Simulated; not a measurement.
# AlH₃F (doublet): one geometry, many settings at distance Al1–H4 along a hydrogen transfer = 1.475 Å

What do other methods and options give for AlH₃F (doublet) at this geometry, and how long do they take?

Method: the settings change from run to run; program: unnamed code, Gaussian basis.

17 further runs of the same task are left out: 9 for a known fault of the program, 1 for a mislabelled method, 7 that didn't finish.

## (1) The system

The geometry derives from fragments relaxed apart (PBE0/def2-TZVP) and kept rigid, so it is no stationary point. A hydrogen atom is moved between rigid fragments.

5 atoms, charge 0, spin multiplicity 2.

Atoms are counted from 1 here; the program's logs count them from 0.

Bond lengths: Al1–H2 1.586 Å, Al1–H3 1.586 Å, Al1–H4 1.475 Å. Angles: H2–Al1–H3 120.0°, H2–Al1–H4 120.0°, H3–Al1–H4 120.0°.

## (2) CASCI(9,5)/6-31G

in.yaml

```yaml
crystal:
  periodic: [false, false, false]
  atoms:
    - {symbol: Al, position_ang: [-1.238337, 0.000000, 0.000000]}
    - {symbol: H, position_ang: [-2.031261, 1.373384, 0.000000]}
    - {symbol: H, position_ang: [-2.031260, -1.373384, 0.000000]}
    - {symbol: H, position_ang: [0.236663, 0.000000, 0.000000]}
    - {symbol: F, position_ang: [1.961663, 0.000000, 0.000000]}
basis:
  gaussian: {orbitals: 6-31G}
magnetization: {spin_polarized: false, initial_magnetization: 1}
correlation: {active_space: {window: {electrons: 9, orbitals: 5}, fixed_orbitals: true}}
output: {forces: true}
```

The run is started by

```bash
dft run in.yaml --threads 1 --pin off --events-out ev --progress --plain --max-ram 2393MiB
```

Standard output:

```text
Functional definition: HF
  name "HF"
  cite "Fock, Z. Phys. 61, 126 (1930) doi:10.1007/BF01340294"
  parent pbe
  exchange = exact_x
  correlation = 0
309 factors; integrals over basis functions are off by at most 2.7e-4 eV
mean field evaluation 1: about -9325.2345 eV, gradient 3.4e1 eV
mean field evaluation 2: about -9325.2370 eV, gradient 3.4e1 eV
mean field evaluation 4: about -9330.6815 eV, gradient 1.3e1 eV
mean field evaluation 8: about -9331.6933 eV, gradient 1.4e0 eV
mean field evaluation 16: about -9331.7169 eV, gradient 2.5e-6 eV
mean field evaluation 32: about -9331.2935 eV, gradient 3.9e-1 eV
mean field evaluation 64: about -9331.2545 eV, gradient 6.1e-2 eV
mean field -9331.71693351 eV, -342.9342720414 hartree, gradient 2.5e-6 eV, S^2 0.750000; 12 other end points of the search recorded, 0 dependent functions left out
reference -9331.71693351 eV, -342.9342720414 hartree; 13, 12 occupied and 15, 16 virtual orbitals, 309 factors
state -9331.71693351 eV, -342.9342720414 hartree
the calculation of the forces begins
Total energy: -9331.71693351 eV, -342.9342720414 hartree
Atom 0 at    -1.238337     0.000000     0.000000 Å, force    -2.011323    -0.000000    -0.000000 eV/Å
Atom 1 at    -2.031261     1.373384     0.000000 Å, force    -0.125133     0.197113     0.000000 eV/Å
Atom 2 at    -2.031260    -1.373384     0.000000 Å, force    -0.125133    -0.197113     0.000000 eV/Å
Atom 3 at     0.236663     0.000000     0.000000 Å, force     1.345969     0.000000    -0.000000 eV/Å
Atom 4 at     1.961663     0.000000     0.000000 Å, force     0.915621     0.000000     0.000000 eV/Å
Dipole moment:    -0.014687    -0.000000     0.000000 e Å
```

It took 0.55 s on 1 thread of Arm Neoverse V1, shared host.

From the report: 3 determinants; active occupations 2.00, 2.00, 2.00, 2.00, 1.00. With so small a space the active step adds no correlation: the energy is the mean field's.

## (3) CCSD on ROHF/STO-3G

in.yaml: that of step 2 with these lines changed.

```diff
@@ -9,5 +9,6 @@
 basis:
-  gaussian: {orbitals: 6-31G}
+  gaussian: {orbitals: STO-3G}
 magnetization: {spin_polarized: false, initial_magnetization: 1}
-correlation: {active_space: {window: {electrons: 9, orbitals: 5}, fixed_orbitals: true}}
+correlation: {method: ccsd, electrons: valence}
+scf: {omitted_lower_state_checks: [cluster_reference]}
 output: {forces: true}
```

Same command.

Standard output (excerpt; [...] marks lines left out):

```text
Functional definition: HF
  name "HF"
  cite "Fock, Z. Phys. 61, 126 (1930) doi:10.1007/BF01340294"
  parent pbe
[...]
195 factors; integrals over basis functions are off by at most 2.7e-5 eV
[...]
mean field -9216.40478165 eV, -338.6966286221 hartree, gradient 2.6e-6 eV, S^2 0.750000; 10 other end points of the search recorded, 0 dependent functions left out
6 core orbitals not correlated: weight in the atoms' cores, before any rotation towards them, 0.999 or more for the frozen orbitals, at most 0.000 for the correlated occupied ones
reference -9216.40478165 eV, -338.6966286221 hartree; 7, 6 occupied and 4, 5 virtual orbitals, 195 factors
second order -0.94595765 eV of doubles, -0.00236659 eV of singles
cycle   1  -1.24944097 eV  change   -3.0e-1 eV  update   4.7e-2
[...]
cycle  15  -1.42108670 eV  change    6.1e-8 eV  update   7.8e-8
[...]
Total energy: -9217.82586835 eV, -338.7488525951 hartree
Atom 0 at    -1.238337     0.000000     0.000000 Å, force    -2.500258    -0.000000     0.000000 eV/Å
Atom 1 at    -2.031261     1.373384     0.000000 Å, force     0.828950    -1.458878     0.000000 eV/Å
Atom 2 at    -2.031260    -1.373384     0.000000 Å, force     0.828950     1.458878     0.000000 eV/Å
Atom 3 at     0.236663     0.000000     0.000000 Å, force    -0.017420    -0.000000     0.000000 eV/Å
Atom 4 at     1.961663     0.000000     0.000000 Å, force     0.859778     0.000000     0.000000 eV/Å
Dipole moment:     0.008719    -0.000000    -0.000000 e Å
Checks for a lower state left out: cluster_reference
```

Wall time 0.39 s (1 thread of Arm Neoverse V1, shared host).

From the report: correlation -1.4211 eV; T1 0.006; largest double amplitude 0.07.

## (4) NEVPT4(SD)(3,8)/6-31G

in.yaml: that of step 3 with these lines changed.

```diff
@@ -9,6 +9,4 @@
 basis:
-  gaussian: {orbitals: STO-3G}
+  gaussian: {orbitals: 6-31G}
 magnetization: {spin_polarized: false, initial_magnetization: 1}
-correlation: {method: ccsd, electrons: valence}
-scf: {omitted_lower_state_checks: [cluster_reference]}
-output: {forces: true}
+correlation: {method: fic_nevpt4_sd, electrons: outside_noble_gas, active_space: {window: {electrons: 3, orbitals: 8}}}
```

Same command.

Standard output (excerpt; [...] marks lines left out):

```text
Functional definition: HF
  name "HF"
  cite "Fock, Z. Phys. 61, 126 (1930) doi:10.1007/BF01340294"
  parent pbe
[...]
309 factors; integrals over basis functions are off by at most 2.7e-4 eV
[...]
mean field -9331.71693351 eV, -342.9342720414 hartree, gradient 2.5e-6 eV, S^2 0.750000; 12 other end points of the search recorded, 0 dependent functions left out
reference -9331.71693351 eV, -342.9342720414 hartree; 13, 12 occupied and 15, 16 virtual orbitals, 309 factors
state -9332.27792881 eV, -342.9548882387 hartree
state -9332.27792881 eV, -342.9548882387 hartree; corrected -9335.72863839 eV, -343.0816994766 hartree
state -9332.20527252 eV, -342.9522181694 hartree
state -9332.20527252 eV, -342.9522181694 hartree; corrected -9335.74281928 eV, -343.0822206147 hartree
state -9332.20527252 eV, -342.9522181694 hartree; corrected -9335.74281928 eV, -343.0822206147 hartree
state -9332.24383594 eV, -342.9536353486 hartree
state -9332.24383594 eV, -342.9536353486 hartree; corrected -9335.77624069 eV, -343.0834488288 hartree
state -9332.24383594 eV, -342.9536353486 hartree; corrected -9335.77624069 eV, -343.0834488288 hartree
the orbitals are reached from a further start. From the first start the search ends at -9332.27792293 eV, -342.9548880224 hartree
WARN: 1 active orbitals are nearly empty or full. The corrections depend on them more than the energy does, and are more stable in an active space without them
WARN: the results are in doubt because another end's mean lies 0.034 eV lower, and its corrected mean 0.048 eV higher
Total energy: -9335.77624069 eV, -343.0834488288 hartree
In doubt: another end's mean lies 0.034 eV lower, and its corrected mean 0.048 eV higher
```

Wall time 10 s (1 thread of Arm Neoverse V1, shared host).

From the report: 102 determinants; active occupations 1.98, 1.00, 0.02, 0.00, 0.00, 0.00, 0.00, 0.00. Mind the lines of doubt at the end of the log.

## (5) CCSD on ROHF/cc-pVDZ

in.yaml: that of step 4 with these lines changed.

```diff
@@ -9,4 +9,5 @@
 basis:
-  gaussian: {orbitals: 6-31G}
+  gaussian: {orbitals: cc-pVDZ}
 magnetization: {spin_polarized: false, initial_magnetization: 1}
-correlation: {method: fic_nevpt4_sd, electrons: outside_noble_gas, active_space: {window: {electrons: 3, orbitals: 8}}}
+correlation: {method: ccsd, electrons: outside_noble_gas}
+accuracy: high
```

Launched as before.

Standard output (excerpt; [...] marks lines left out):

```text
Functional definition: HF
  name "HF"
  cite "Fock, Z. Phys. 61, 126 (1930) doi:10.1007/BF01340294"
  parent pbe
[...]
951 factors; integrals over basis functions are off by at most 1.3e-8 eV
[...]
mean field -9333.23723547 eV, -342.9901421080 hartree, gradient 1.8e-8 eV, S^2 0.750000; 12 other end points of the search recorded, 0 dependent functions left out
[...]
determinant -9333.23723547 eV, -342.9901421080 hartree, with singles and doubles -9340.47110359 eV, -343.2559818581 hartree
determinant -9332.77905082 eV, -342.9733041328 hartree, with singles and doubles -9339.82438303 eV, -343.2322153159 hartree
determinant -9332.77505167 eV, -342.9731571667 hartree, with singles and doubles -9339.82125507 eV, -343.2321003655 hartree
6 core orbitals not correlated: weight in the atoms' cores, before any rotation towards them, 1.000 or more for the frozen orbitals, at most 0.000 for the correlated occupied ones
reference -9333.23723547 eV, -342.9901421080 hartree; 7, 6 occupied and 34, 35 virtual orbitals, 951 factors
second order -6.14850795 eV of doubles, -0.08805024 eV of singles
cycle   1  -7.23430011 eV  change   -4.3e-4 eV  update   1.7e-3
[...]
cycle  21  -7.23704965 eV  change   1.7e-10 eV  update  8.0e-10
Total energy: -9340.47428512 eV, -343.2560987773 hartree
```

It took 7 s on 1 thread of Arm Neoverse V1, shared host.

From the report: correlation -7.2370 eV; T1 0.028; largest double amplitude 0.04.

## (6) The runs in one table

Where basis and cores are those of an earlier UCCSDT(Q)/cc-pVDZ run (-9340.5698 eV), and the state is the same kind, the miss against it is given. † marks a result that the program doubts.

```csv
level,correlated,functions,energy (eV),from UCCSDT(Q) (meV),time
"CASCI(9,5)/6-31G",,28,-9331.7169,,0.55 s
CCSD on ROHF/STO-3G,valence,17,-9217.8259,,0.39 s
"NEVPT4(SD)(3,8)/6-31G †",outside noble gas,28,-9335.7762,,10 s
CCSD on ROHF/cc-pVDZ,outside noble gas,47,-9340.4743,95.5,7 s
```

## (7) Results

| quantity | value |
| --- | --- |
| runs | 4 |
| quickest | CCSD on ROHF/STO-3G, 0.39 s |
| slowest | NEVPT4(SD)(3,8)/6-31G †, 10 s |

What this shows: Total energies in different bases, with other cores or another treatment of relativity can't be set against each other. NEVPT4(SD)(3,8)/6-31G † took 27 times as long as CCSD on ROHF/STO-3G; the jobs differ in more than the method.
